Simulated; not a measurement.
For rock-salt MgSe, PBE-D4 (PAW) gives:

| Item | Value |
|---|---|
| lattice parameter a | 5.442 Å |
| enthalpy of formation | -1.322 eV/atom |

In the PBE-D4 runs behind the formation enthalpy (MgSe, hcp Mg, trigonal Se), an interatomic distance lies near a switch of the dispersion term, which can move the relaxed cell.

What does r²SCAN+rVV10 (plane waves, PAW) give for the same quantities?


- lattice constant a: 5.454 Å (grows by 0.2 %)
- formation enthalpy: -1.473 eV/atom (moves by -0.151 eV/atom)

For comparison: lattice constant a 5.46 Å (measured, room temperature, no zero-point or thermal correction; as tabulated in Lucero et al. (2012), arXiv:1111.4515); formation enthalpy -1.52 eV/atom (measured, 298 K, no zero-point or thermal correction; as tabulated in Zhang et al. (2018), doi:10.1038/s41524-018-0065-z).

Changes are worked out from the printed values.

Unless a cell is named, each level is at its own relaxed cell (PBE-D4 20.15, r²SCAN+rVV10 20.28 Å³/atom).

The program's density-functional and Hartree–Fock values are scalar-relativistic unless marked +SOC, with PAW data made under PBE.
